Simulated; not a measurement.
System: cubic ReO3. Method: r²SCAN-D4 (plane waves, PAW).

Numerical settings: plane-wave cutoff 560 eV, 14×14×14 k mesh, Fermi–Dirac smearing 0.05 eV, no spin polarisation, scalar-relativistic PAW data made under PBE.

Energies at three volumes about the minimum:

| V (Å³/atom) | E − E_lowest (meV/atom) |
|---|---|
| 12.830 | 4.54 |
| 13.092 | 0.00 |
| 13.354 | 4.21 |

Fit a parabola by hand: where is the minimum, what lattice constant follows, and what is the bulk modulus?

Slopes: (0.00 − 4.54)/(13.092 − 12.830) = -17.328 and (4.21 − 0.00)/(13.354 − 13.092) = 16.069 meV/Å³. Curvature E″ = 2 × (16.069 − (-17.328))/(13.354 − 12.830) = 127.469 meV/Å⁶. From the middle of the first interval, the slope vanishes at V0 = 12.9610 − (-17.328)/127.469 = 13.097 Å³/atom. B = V0 E″ = 13.097 × 127.469 meV/Å³ × 0.1602 GPa per meV/Å³ = 267 GPa. With 4 atoms in the cube, a = (4 × 13.097)^(1/3) = 3.742 Å. The full Birch–Murnaghan fit to all volumes gives V0 = 13.092 Å³/atom and B0 = 268 GPa.

Measured, for comparison: lattice constant a 3.750 Å (12 K, zero-point motion not removed; as tabulated in Božin et al. (2012), arXiv:1206.7116).

The program is an electronic-structure code.
